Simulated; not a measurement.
According to PBE in a plane-wave PAW code, YN in the rock salt structure (Fm-3m) relaxes to a = 4.906 Å. Y has 6 nearest neighbours from 2.45 Å (octahedral); N has 6 nearest neighbours from 2.45 Å (octahedral). Its formation energy from the elements is -1.69 eV/atom, with no fitted shifts.

It is gapped at this level: 0.21 eV (indirect). The valence maximum lies at Γ and the conduction minimum at X (3 equivalent valleys). Gap from PBE with spin–orbit coupling: 0.19 eV. Electrons at the band edge weigh 0.11, 0.11, 1.3 mₑ (principal values).

An equation-of-state fit gives a bulk modulus of 159 GPa.

Measured, for comparison: a (Å) 4.877 [temperature not stated; as given in G. Soto, M.G. Moreno-Armenta, A. Reyes-Serrato, Computational Materials Science (2007), arXiv:cond-mat/0703568] against 4.906; ΔH_f (eV/atom) -1.55 [room temperature; 298 K; as given in Rico Friedrich, Stefano Curtarolo, The Journal of Chemical Physics (2024), arXiv:2310.18187] against -1.69. The calculation is for a static lattice.

The PBE relaxation kept the symmetry of its start. The run is not spin-polarised. The references are the lowest solids computed at this level, not always the standard phases (solids in place of the gases). Scalar-relativistic: spin–orbit coupling is off unless named, which matters more the heavier the elements.

Potentials: the earlier of the program's two PAW sets.
